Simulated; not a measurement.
# SiClO (quartet): wB97M-V, B2PLYP, RPA-PBE over vertical spin and charge gaps and displaced geometries, cc-pVDZ

Aim: run SiClO (quartet) with these functionals over vertical spin and charge gaps and displaced geometries, and hold them against the top wave-function level at the same points.

The runs use an electronic-structure code, Gaussian basis; cc-pVDZ, all electrons in the functionals, frozen cores in the correlation of double hybrids and RPA.

Plan: wB97M-V, B2PLYP, RPA-PBE, at charge 0, quartet; charge 0, doublet; charge 0, sextet; charge 1, triplet; charge 1, quintet; displaced geometry v1; displaced geometry v2.

34 further runs of the same task are left out: 8 for a known fault of the program, 1 for a mislabelled method, 9 that didn't finish, 16 set aside as unsound or not needed.

**1. The system**

The geometry is a PBE0/def2-TZVP stationary point (not a proven minimum).

3 atoms, charge 0, spin multiplicity 4.

Atoms are counted from 1 here; the program's logs count them from 0.

Bond lengths: Cl1–Si3 2.238 Å, O2–Si3 1.908 Å. Angles: Cl1–Si3–O2 65.5°.

No dispersion term is added; wB97M-V holds VV10 nonlocal correlation.

The geometry shown and the zero of energy belong to the point charge 0, quartet. The yardstick, RCCSDT(Q), and other wave-function levels (R restricted, U unrestricted, valence and pair active spaces) come from earlier runs.

**2. wB97M-V, charge 0, quartet**

The input, in.yaml:

```yaml
crystal:
  periodic: [false, false, false]
  atoms:
    - {symbol: Cl, position_ang: [0.000000, -0.104654, 1.131961]}
    - {symbol: O, position_ang: [0.000000, 1.273898, -0.660805]}
    - {symbol: Si, position_ang: [0.000000, -0.593591, -1.052463]}
basis:
  gaussian: {orbitals: cc-pVDZ}
magnetization: {spin_polarized: true, initial_magnetization: 3}
hamiltonian: {xc: {name: wB97M-V}}
output: {forces: true, orbitals: {seedname: orbitals}}
```

Command:

```
$ dft run in.yaml --threads 1 --pin off --events-out ev --progress --plain --max-ram 2393MiB
```

The program printed, shortened:

```text
Functional definition: wB97M-V
  name "wB97M-V"
  cite "Mardirossian & Head-Gordon, J. Chem. Phys. 144, 214110 (2016) doi:10.1063/1.4952647"
  cite "Becke, J. Chem. Phys. 107, 8554 (1997) doi:10.1063/1.475007"
  cite "Vydrov & Van Voorhis, J. Chem. Phys. 133, 244103 (2010) doi:10.1063/1.3521275"
  # Of w^i u^j: cxij and so on, Table III.
[...]
  gx(w, u) = 1 - cx + cx01*u + cx10*w
  gss(w, u) = css00 + css04*u^4 + css10*w + css20*w^2 + css43*w^4*u^3
  gos(w, u) = cos00 + cos10*w + (cos20 + cos21*u)*w^2 + (cos60 + cos61*u)*w^6
[...]
      + integral(e_c_pw_mod_opposite_spin*gos(b97_w_opposite, b97_u_opposite)) + vv10(b, c)
510 factors; integrals over basis functions are off by at most 9.7e-4 eV
128 factors; integrals over basis functions are off by at most 2.0e-5 eV
[...]
mean field -22441.09820058 eV, -824.6951477487 hartree, gradient 1.0e-5 eV, S^2 3.759620; 4 other end points of the search recorded, 0 dependent functions left out
[...]
reference -22441.09822695 eV, -824.6951487178 hartree; 21, 18 occupied and 29, 32 virtual orbitals, 510 factors
Total energy: -22441.09822695 eV, -824.6951487178 hartree
Atom 0 at     0.000000    -0.104654     1.131961 Å, force     0.000000     0.030062     0.500785 eV/Å
Atom 1 at     0.000000     1.273898    -0.660805 Å, force     0.000000     0.825023     0.077078 eV/Å
Atom 2 at     0.000000    -0.593591    -1.052463 Å, force    -0.000000    -0.855086    -0.577864 eV/Å
Dipole moment:    -0.000000     0.014597    -0.096802 e Å
```

It took 47 s on 1 thread of Arm Neoverse N1, shared host.

From the report: ⟨S²⟩ of the determinant 3.760 (pure quartet: 3.75).

**3. wB97M-V, charge 0, doublet**

in.yaml: that of step 2 with these lines changed.

```diff
@@ -8,4 +8,4 @@
   gaussian: {orbitals: cc-pVDZ}
-magnetization: {spin_polarized: true, initial_magnetization: 3}
+magnetization: {spin_polarized: true, initial_magnetization: 1}
 hamiltonian: {xc: {name: wB97M-V}}
-output: {forces: true, orbitals: {seedname: orbitals}}
+output: {orbitals: {seedname: orbitals}}
```

The command is unchanged.

The program printed, shortened:

```text
Functional definition: wB97M-V
  name "wB97M-V"
  cite "Mardirossian & Head-Gordon, J. Chem. Phys. 144, 214110 (2016) doi:10.1063/1.4952647"
  cite "Becke, J. Chem. Phys. 107, 8554 (1997) doi:10.1063/1.475007"
  cite "Vydrov & Van Voorhis, J. Chem. Phys. 133, 244103 (2010) doi:10.1063/1.3521275"
  # Of w^i u^j: cxij and so on, Table III.
[...]
  gx(w, u) = 1 - cx + cx01*u + cx10*w
  gss(w, u) = css00 + css04*u^4 + css10*w + css20*w^2 + css43*w^4*u^3
  gos(w, u) = cos00 + cos10*w + (cos20 + cos21*u)*w^2 + (cos60 + cos61*u)*w^6
[...]
      + integral(e_c_pw_mod_opposite_spin*gos(b97_w_opposite, b97_u_opposite)) + vv10(b, c)
509 factors; integrals over basis functions are off by at most 9.7e-4 eV
128 factors; integrals over basis functions are off by at most 2.0e-5 eV
[...]
mean field -22444.05235975 eV, -824.8037110957 hartree, gradient 7.6e-5 eV, S^2 0.764778; 1 other end points of the search recorded, 0 dependent functions left out
reference -22444.05238716 eV, -824.8037121031 hartree; 20, 19 occupied and 30, 31 virtual orbitals, 509 factors
Total energy: -22444.05238716 eV, -824.8037121031 hartree
```

Wall time 17 s (1 thread of Arm Neoverse N1, shared host).

From the report: ⟨S²⟩ of the determinant 0.765 (pure doublet: 0.75).

From charge 0, quartet: -2954.2 meV.

**4. wB97M-V, charge 0, sextet**

in.yaml: that of step 3 with these lines changed.

```diff
@@ -8,3 +8,3 @@
   gaussian: {orbitals: cc-pVDZ}
-magnetization: {spin_polarized: true, initial_magnetization: 1}
+magnetization: {spin_polarized: true, initial_magnetization: 5}
 hamiltonian: {xc: {name: wB97M-V}}
```

Launched as before.

The program printed, shortened:

```text
Functional definition: wB97M-V
  name "wB97M-V"
  cite "Mardirossian & Head-Gordon, J. Chem. Phys. 144, 214110 (2016) doi:10.1063/1.4952647"
  cite "Becke, J. Chem. Phys. 107, 8554 (1997) doi:10.1063/1.475007"
  cite "Vydrov & Van Voorhis, J. Chem. Phys. 133, 244103 (2010) doi:10.1063/1.3521275"
  # Of w^i u^j: cxij and so on, Table III.
[...]
  gx(w, u) = 1 - cx + cx01*u + cx10*w
  gss(w, u) = css00 + css04*u^4 + css10*w + css20*w^2 + css43*w^4*u^3
  gos(w, u) = cos00 + cos10*w + (cos20 + cos21*u)*w^2 + (cos60 + cos61*u)*w^6
[...]
      + integral(e_c_pw_mod_opposite_spin*gos(b97_w_opposite, b97_u_opposite)) + vv10(b, c)
510 factors; integrals over basis functions are off by at most 9.7e-4 eV
128 factors; integrals over basis functions are off by at most 2.0e-5 eV
[...]
mean field -22436.57229106 eV, -824.5288236416 hartree, gradient 6.2e-5 eV, S^2 8.759286; 2 other end points of the search recorded, 0 dependent functions left out
reference -22436.57231744 eV, -824.5288246108 hartree; 22, 17 occupied and 28, 33 virtual orbitals, 510 factors
Total energy: -22436.57231744 eV, -824.5288246108 hartree
```

It took 20 s on 1 thread of Arm Neoverse N1, shared host.

From the report: ⟨S²⟩ of the determinant 8.759 (pure sextet: 8.75).

From charge 0, quartet: +4525.9 meV.

**5. wB97M-V, charge 1, triplet**

in.yaml: that of step 4 with these lines changed.

```diff
@@ -8,3 +8,4 @@
   gaussian: {orbitals: cc-pVDZ}
-magnetization: {spin_polarized: true, initial_magnetization: 5}
+total_charge: 1
+magnetization: {spin_polarized: true, initial_magnetization: 2}
 hamiltonian: {xc: {name: wB97M-V}}
```

Same command.

The program printed, shortened:

```text
Functional definition: wB97M-V
  name "wB97M-V"
  cite "Mardirossian & Head-Gordon, J. Chem. Phys. 144, 214110 (2016) doi:10.1063/1.4952647"
  cite "Becke, J. Chem. Phys. 107, 8554 (1997) doi:10.1063/1.475007"
  cite "Vydrov & Van Voorhis, J. Chem. Phys. 133, 244103 (2010) doi:10.1063/1.3521275"
  # Of w^i u^j: cxij and so on, Table III.
[...]
  gx(w, u) = 1 - cx + cx01*u + cx10*w
  gss(w, u) = css00 + css04*u^4 + css10*w + css20*w^2 + css43*w^4*u^3
  gos(w, u) = cos00 + cos10*w + (cos20 + cos21*u)*w^2 + (cos60 + cos61*u)*w^6
[...]
      + integral(e_c_pw_mod_opposite_spin*gos(b97_w_opposite, b97_u_opposite)) + vv10(b, c)
509 factors; integrals over basis functions are off by at most 9.7e-4 eV
128 factors; integrals over basis functions are off by at most 2.0e-5 eV
[...]
mean field -22433.99753320 eV, -824.4342030353 hartree, gradient 1.1e-5 eV, S^2 2.018733; 3 other end points of the search recorded, 0 dependent functions left out
reference -22433.99756067 eV, -824.4342040450 hartree; 20, 18 occupied and 30, 32 virtual orbitals, 509 factors
Total energy: -22433.99756067 eV, -824.4342040450 hartree
```

It took 39 s on 1 thread of Arm Neoverse N1, shared host.

From the report: ⟨S²⟩ of the determinant 2.019 (pure triplet: 2.00).

From charge 0, quartet: +7100.7 meV.

**6. wB97M-V, charge 1, quintet**

in.yaml: that of step 5 with these lines changed.

```diff
@@ -9,4 +9,4 @@
 total_charge: 1
-magnetization: {spin_polarized: true, initial_magnetization: 2}
+magnetization: {spin_polarized: true, initial_magnetization: 4}
 hamiltonian: {xc: {name: wB97M-V}}
-output: {orbitals: {seedname: orbitals}}
+output: {forces: true, orbitals: {seedname: orbitals}}
```

The command is unchanged.

The program printed, shortened:

```text
Functional definition: wB97M-V
  name "wB97M-V"
  cite "Mardirossian & Head-Gordon, J. Chem. Phys. 144, 214110 (2016) doi:10.1063/1.4952647"
  cite "Becke, J. Chem. Phys. 107, 8554 (1997) doi:10.1063/1.475007"
  cite "Vydrov & Van Voorhis, J. Chem. Phys. 133, 244103 (2010) doi:10.1063/1.3521275"
  # Of w^i u^j: cxij and so on, Table III.
[...]
  gx(w, u) = 1 - cx + cx01*u + cx10*w
  gss(w, u) = css00 + css04*u^4 + css10*w + css20*w^2 + css43*w^4*u^3
  gos(w, u) = cos00 + cos10*w + (cos20 + cos21*u)*w^2 + (cos60 + cos61*u)*w^6
[...]
      + integral(e_c_pw_mod_opposite_spin*gos(b97_w_opposite, b97_u_opposite)) + vv10(b, c)
509 factors; integrals over basis functions are off by at most 9.7e-4 eV
128 factors; integrals over basis functions are off by at most 2.0e-5 eV
[...]
mean field -22430.34157861 eV, -824.2998491824 hartree, gradient 5.7e-5 eV, S^2 6.013599; 2 other end points of the search recorded, 0 dependent functions left out
[...]
reference -22430.34160580 eV, -824.2998501817 hartree; 21, 17 occupied and 29, 33 virtual orbitals, 509 factors
Total energy: -22430.34160580 eV, -824.2998501817 hartree
Atom 0 at     0.000000    -0.104654     1.131961 Å, force     0.000000    -0.874289    -0.863137 eV/Å
Atom 1 at     0.000000     1.273898    -0.660805 Å, force     0.000000     0.111496    -0.773300 eV/Å
Atom 2 at     0.000000    -0.593591    -1.052463 Å, force    -0.000000     0.762793     1.636436 eV/Å
Dipole moment:    -0.000000    -0.395358    -0.625058 e Å
```

It took 22 s on 1 thread of Arm Neoverse N1, shared host.

From the report: ⟨S²⟩ of the determinant 6.014 (pure quintet: 6.00).

From charge 0, quartet: +10756.6 meV.

**7. wB97M-V, displaced geometry v1**

The input, in.yaml:

```yaml
crystal:
  periodic: [false, false, false]
  atoms:
    - {symbol: Cl, position_ang: [-0.016475, -0.116650, 1.153190]}
    - {symbol: O, position_ang: [-0.017308, 1.245760, -0.650729]}
    - {symbol: Si, position_ang: [0.030656, -0.562419, -1.085000]}
basis:
  gaussian: {orbitals: cc-pVDZ}
magnetization: {spin_polarized: true, initial_magnetization: 3}
hamiltonian: {xc: {name: wB97M-V}}
output: {forces: true, orbitals: {seedname: orbitals}}
```

The command is unchanged.

The program printed, shortened:

```text
Functional definition: wB97M-V
  name "wB97M-V"
  cite "Mardirossian & Head-Gordon, J. Chem. Phys. 144, 214110 (2016) doi:10.1063/1.4952647"
  cite "Becke, J. Chem. Phys. 107, 8554 (1997) doi:10.1063/1.475007"
  cite "Vydrov & Van Voorhis, J. Chem. Phys. 133, 244103 (2010) doi:10.1063/1.3521275"
  # Of w^i u^j: cxij and so on, Table III.
[...]
  gx(w, u) = 1 - cx + cx01*u + cx10*w
  gss(w, u) = css00 + css04*u^4 + css10*w + css20*w^2 + css43*w^4*u^3
  gos(w, u) = cos00 + cos10*w + (cos20 + cos21*u)*w^2 + (cos60 + cos61*u)*w^6
[...]
      + integral(e_c_pw_mod_opposite_spin*gos(b97_w_opposite, b97_u_opposite)) + vv10(b, c)
509 factors; integrals over basis functions are off by at most 9.6e-4 eV
129 factors; integrals over basis functions are off by at most 2.1e-5 eV
[...]
mean field -22441.06407328 eV, -824.6938935933 hartree, gradient 6.4e-6 eV, S^2 3.759843; 4 other end points of the search recorded, 0 dependent functions left out
[...]
reference -22441.06409972 eV, -824.6938945651 hartree; 21, 18 occupied and 29, 32 virtual orbitals, 509 factors
Total energy: -22441.06409972 eV, -824.6938945651 hartree
Atom 0 at    -0.016475    -0.116650     1.153190 Å, force    -0.003271    -0.021061     0.226076 eV/Å
Atom 1 at    -0.017308     1.245760    -0.650729 Å, force    -0.030852     1.214157     0.209800 eV/Å
Atom 2 at     0.030656    -0.562419    -1.085000 Å, force     0.034122    -1.193097    -0.435877 eV/Å
Dipole moment:     0.001526     0.009883    -0.105566 e Å
```

It took 48 s on 1 thread of Arm Neoverse N1, shared host.

From the report: ⟨S²⟩ of the determinant 3.760 (pure quartet: 3.75).

From charge 0, quartet: +34.1 meV.

**8. wB97M-V, displaced geometry v2**

The input, in.yaml:

```yaml
crystal:
  periodic: [false, false, false]
  atoms:
    - {symbol: Cl, position_ang: [0.064328, -0.097846, 1.128424]}
    - {symbol: O, position_ang: [-0.100546, 1.289080, -0.652748]}
    - {symbol: Si, position_ang: [-0.023925, -0.610833, -1.052587]}
basis:
  gaussian: {orbitals: cc-pVDZ}
magnetization: {spin_polarized: true, initial_magnetization: 3}
hamiltonian: {xc: {name: wB97M-V}}
output: {orbitals: {seedname: orbitals}}
```

Same command.

The program printed, shortened:

```text
Functional definition: wB97M-V
  name "wB97M-V"
  cite "Mardirossian & Head-Gordon, J. Chem. Phys. 144, 214110 (2016) doi:10.1063/1.4952647"
  cite "Becke, J. Chem. Phys. 107, 8554 (1997) doi:10.1063/1.475007"
  cite "Vydrov & Van Voorhis, J. Chem. Phys. 133, 244103 (2010) doi:10.1063/1.3521275"
  # Of w^i u^j: cxij and so on, Table III.
[...]
  gx(w, u) = 1 - cx + cx01*u + cx10*w
  gss(w, u) = css00 + css04*u^4 + css10*w + css20*w^2 + css43*w^4*u^3
  gos(w, u) = cos00 + cos10*w + (cos20 + cos21*u)*w^2 + (cos60 + cos61*u)*w^6
[...]
      + integral(e_c_pw_mod_opposite_spin*gos(b97_w_opposite, b97_u_opposite)) + vv10(b, c)
510 factors; integrals over basis functions are off by at most 9.6e-4 eV
128 factors; integrals over basis functions are off by at most 2.0e-5 eV
[...]
mean field -22441.12171623 eV, -824.6960119327 hartree, gradient 1.8e-5 eV, S^2 3.759683; 3 other end points of the search recorded, 0 dependent functions left out
reference -22441.12174261 eV, -824.6960129024 hartree; 21, 18 occupied and 29, 32 virtual orbitals, 510 factors
Total energy: -22441.12174261 eV, -824.6960129024 hartree
```

Wall time 43 s (1 thread of Arm Neoverse N1, shared host).

From the report: ⟨S²⟩ of the determinant 3.760 (pure quartet: 3.75).

From charge 0, quartet: -23.5 meV.

**9. B2PLYP, charge 0, quartet**

The input, in.yaml:

```yaml
crystal:
  periodic: [false, false, false]
  atoms:
    - {symbol: Cl, position_ang: [0.000000, -0.104654, 1.131961]}
    - {symbol: O, position_ang: [0.000000, 1.273898, -0.660805]}
    - {symbol: Si, position_ang: [0.000000, -0.593591, -1.052463]}
basis:
  gaussian: {orbitals: cc-pVDZ}
magnetization: {spin_polarized: true, initial_magnetization: 3}
hamiltonian: {xc: {name: B2PLYP}}
correlation: {electrons: outside_noble_gas}
```

The command is unchanged.

The program printed, shortened:

```text
Functional definition: B2PLYP
  name "B2PLYP"
  cite "Grimme, J. Chem. Phys. 124, 034108 (2006) doi:10.1063/1.2148954"
  cite "Becke, Phys. Rev. A 38, 3098 (1988) doi:10.1103/PhysRevA.38.3098"
  cite "Lee, Yang & Parr, Phys. Rev. B 37, 785 (1988) doi:10.1103/PhysRevB.37.785"
[...]
510 factors; integrals over basis functions are off by at most 9.7e-4 eV
[...]
mean field -22430.63305732 eV, -824.3105608272 hartree, gradient 2.4e-6 eV, S^2 3.776943; 6 other end points of the search recorded, 0 dependent functions left out
11 core orbitals not correlated: weight in the atoms' cores, before any rotation towards them, 1.000 or more for the frozen orbitals, at most 0.000 for the correlated occupied ones
reference -22430.63316956 eV, -824.3105649521 hartree; 10, 7 occupied and 29, 32 virtual orbitals, 510 factors
second order -11.34420432 eV of doubles, -0.00000000 eV of singles
Total energy: -22433.69610473 eV, -824.4231257433 hartree
```

Wall time 16 s (1 thread of Arm Neoverse N1, shared host).

From the report: ⟨S²⟩ of the determinant 3.777 (pure quartet: 3.75).

**10. B2PLYP, charge 0, doublet**

in.yaml: that of step 9 with these lines changed.

```diff
@@ -8,3 +8,3 @@
   gaussian: {orbitals: cc-pVDZ}
-magnetization: {spin_polarized: true, initial_magnetization: 3}
+magnetization: {spin_polarized: true, initial_magnetization: 1}
 hamiltonian: {xc: {name: B2PLYP}}
```

Launched as before.

The program printed, shortened:

```text
Functional definition: B2PLYP
  name "B2PLYP"
  cite "Grimme, J. Chem. Phys. 124, 034108 (2006) doi:10.1063/1.2148954"
  cite "Becke, Phys. Rev. A 38, 3098 (1988) doi:10.1103/PhysRevA.38.3098"
  cite "Lee, Yang & Parr, Phys. Rev. B 37, 785 (1988) doi:10.1103/PhysRevB.37.785"
[...]
509 factors; integrals over basis functions are off by at most 9.7e-4 eV
[...]
mean field -22433.01821954 eV, -824.3982139223 hartree, gradient 2.3e-6 eV, S^2 0.768647; 3 other end points of the search recorded, 0 dependent functions left out
11 core orbitals not correlated: weight in the atoms' cores, before any rotation towards them, 1.000 or more for the frozen orbitals, at most 0.000 for the correlated occupied ones
reference -22433.01832982 eV, -824.3982179750 hartree; 9, 8 occupied and 30, 31 virtual orbitals, 509 factors
second order -12.90494682 eV of doubles, -0.00000000 eV of singles
Total energy: -22436.50266546 eV, -824.5262649481 hartree
```

Run time: 7 s. Hardware: 1 thread of Arm Neoverse N1, shared host.

From the report: ⟨S²⟩ of the determinant 0.769 (pure doublet: 0.75).

From charge 0, quartet: -2806.6 meV.

**11. B2PLYP, charge 0, sextet**

in.yaml: that of step 10 with these lines changed.

```diff
@@ -8,3 +8,3 @@
   gaussian: {orbitals: cc-pVDZ}
-magnetization: {spin_polarized: true, initial_magnetization: 1}
+magnetization: {spin_polarized: true, initial_magnetization: 5}
 hamiltonian: {xc: {name: B2PLYP}}
```

Launched as before.

The program printed, shortened:

```text
Functional definition: B2PLYP
  name "B2PLYP"
  cite "Grimme, J. Chem. Phys. 124, 034108 (2006) doi:10.1063/1.2148954"
  cite "Becke, Phys. Rev. A 38, 3098 (1988) doi:10.1103/PhysRevA.38.3098"
  cite "Lee, Yang & Parr, Phys. Rev. B 37, 785 (1988) doi:10.1103/PhysRevB.37.785"
[...]
510 factors; integrals over basis functions are off by at most 9.7e-4 eV
[...]
mean field -22426.55405453 eV, -824.1606602398 hartree, gradient 4.4e-6 eV, S^2 8.767354; 2 other end points of the search recorded, 0 dependent functions left out
11 core orbitals not correlated: weight in the atoms' cores, before any rotation towards them, 1.000 or more for the frozen orbitals, at most 0.000 for the correlated occupied ones
reference -22426.55416780 eV, -824.1606644023 hartree; 11, 6 occupied and 28, 33 virtual orbitals, 510 factors
second order -10.79821503 eV of doubles, -0.00000000 eV of singles
Total energy: -22429.46968586 eV, -824.2678077147 hartree
```

It took 6.5 s on 1 thread of Arm Neoverse N1, shared host.

From the report: ⟨S²⟩ of the determinant 8.767 (pure sextet: 8.75).

From charge 0, quartet: +4226.4 meV.

**12. B2PLYP, charge 1, triplet**

in.yaml: that of step 11 with these lines changed.

```diff
@@ -8,3 +8,4 @@
   gaussian: {orbitals: cc-pVDZ}
-magnetization: {spin_polarized: true, initial_magnetization: 5}
+total_charge: 1
+magnetization: {spin_polarized: true, initial_magnetization: 2}
 hamiltonian: {xc: {name: B2PLYP}}
```

Same command.

The program printed, shortened:

```text
Functional definition: B2PLYP
  name "B2PLYP"
  cite "Grimme, J. Chem. Phys. 124, 034108 (2006) doi:10.1063/1.2148954"
  cite "Becke, Phys. Rev. A 38, 3098 (1988) doi:10.1103/PhysRevA.38.3098"
  cite "Lee, Yang & Parr, Phys. Rev. B 37, 785 (1988) doi:10.1103/PhysRevB.37.785"
[...]
509 factors; integrals over basis functions are off by at most 9.7e-4 eV
[...]
mean field -22423.35851928 eV, -824.0432264854 hartree, gradient 2.0e-6 eV, S^2 2.026368; 5 other end points of the search recorded, 0 dependent functions left out
11 core orbitals not correlated: weight in the atoms' cores, before any rotation towards them, 1.000 or more for the frozen orbitals, at most 0.000 for the correlated occupied ones
reference -22423.35863530 eV, -824.0432307490 hartree; 9, 7 occupied and 30, 32 virtual orbitals, 509 factors
second order -11.74017547 eV of doubles, -0.00000000 eV of singles
Total energy: -22426.52848268 eV, -824.1597204915 hartree
```

Wall time 14 s (1 thread of Arm Neoverse N1, shared host).

From the report: ⟨S²⟩ of the determinant 2.026 (pure triplet: 2.00).

From charge 0, quartet: +7167.6 meV.

**13. B2PLYP, charge 1, quintet**

in.yaml: that of step 12 with these lines changed.

```diff
@@ -9,3 +9,3 @@
 total_charge: 1
-magnetization: {spin_polarized: true, initial_magnetization: 2}
+magnetization: {spin_polarized: true, initial_magnetization: 4}
 hamiltonian: {xc: {name: B2PLYP}}
```

Same command.

The program printed, shortened:

```text
Functional definition: B2PLYP
  name "B2PLYP"
  cite "Grimme, J. Chem. Phys. 124, 034108 (2006) doi:10.1063/1.2148954"
  cite "Becke, Phys. Rev. A 38, 3098 (1988) doi:10.1103/PhysRevA.38.3098"
  cite "Lee, Yang & Parr, Phys. Rev. B 37, 785 (1988) doi:10.1103/PhysRevB.37.785"
[...]
509 factors; integrals over basis functions are off by at most 9.7e-4 eV
[...]
mean field -22420.21590595 eV, -823.9277375755 hartree, gradient 7.4e-6 eV, S^2 6.025297; 8 other end points of the search recorded, 0 dependent functions left out
11 core orbitals not correlated: weight in the atoms' cores, before any rotation towards them, 1.000 or more for the frozen orbitals, at most 0.000 for the correlated occupied ones
reference -22420.21602569 eV, -823.9277419757 hartree; 10, 6 occupied and 29, 33 virtual orbitals, 509 factors
second order -11.08642380 eV of doubles, -0.00000000 eV of singles
Total energy: -22423.20936011 eV, -824.0377449870 hartree
```

It took 12 s on 1 thread of Arm Neoverse N1, shared host.

From the report: ⟨S²⟩ of the determinant 6.025 (pure quintet: 6.00).

From charge 0, quartet: +10486.7 meV.

[end of part 1 of 2]
